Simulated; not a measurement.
With PBE+D3(BJ) (plane waves, PAW), GeS in the orthorhombic phase (Pnma; Ge on 4c, S on 4c) relaxes to a = 10.661 Å, b = 3.681 Å, c = 4.356 Å. Ge has 3 nearest neighbours from 2.46 Å (trigonal pyramidal); S has 3 nearest neighbours from 2.46 Å (trigonal pyramidal). Against the elements it lies at -0.35 eV/atom, with no fitted shifts.

The Kohn–Sham gap is 1.22 eV (indirect). Gap from PBE+D3(BJ) with spin–orbit coupling: 1.21 eV. The electron mass is 0.11, 1.3, 6.0 mₑ (principal values). The hole mass is 0.24, 0.58, 3.1 mₑ (principal values).

Measured, for comparison: gap (eV) 1.65 [room temperature; as given in M. J. van Setten, M. Giantomassi, X. Gonze et al., Physical review. B. (2017), arXiv:1709.07349] against 1.22 (1.21 with spin–orbit coupling). The calculation is for a static lattice.

The cell was relaxed with PBE+D3(BJ) under the symmetry of its start. The references are the lowest solids computed at this level, not always the standard phases. Scalar-relativistic: spin–orbit coupling is off unless named, which matters more the heavier the elements.

Potentials: the later of the program's two PAW sets.
